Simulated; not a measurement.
System: chalcopyrite AgGaSe2. Method: r²SCAN (plane waves, PAW).

Run with plane-wave cutoff 560 eV, 8×8×8 k mesh, Fermi–Dirac smearing 0.01 eV, no spin polarisation, scalar-relativistic PAW data made under PBE.

Shape and atoms are relaxed at each volume.

The direct gap at Γ against volume; x = 100 ln(V/24.875 Å³). One gap is withheld.

| V (Å³/atom) | x | gap (eV) |
|---|---|---|
| 23.880 | -4.08 | 0.958 |
| 24.377 | -2.02 | 0.896 |
| 24.875 | 0.00 | 0.840 |
| 25.372 | 1.98 | 0.788 |
| 25.869 | 3.92 | ? |

Question: Fit a straight line to the rows shown, give the volume deformation potential and predict the withheld gap.

Answer: Means of the 4 rows: x̄ = -1.030, ȳ = 0.8705 eV. Σ(x − x̄)(y − ȳ) = -0.5719 and Σ(x − x̄)² = 20.404, so the slope is -0.0280 eV per unit of x, and dE_g/d ln V = -2.8 eV. At x = 3.92: 0.8705 + (-0.0280) × (3.92 − (-1.030)) = 0.732 eV. The run gives 0.739 eV, 0.007 eV above the line, as the curve bends the same way over all rows.

Measured, for comparison: band gap 1.83 eV (temperature not stated, no zero-point or thermal correction, direct or pseudo-direct at Γ; as tabulated in Ghosh et al. (2024), arXiv:2401.16805).

Spin–orbit coupling is not included.

Note: the bulk modulus comes from volumes at which shape and atoms were relaxed.

The program is a first-principles code.
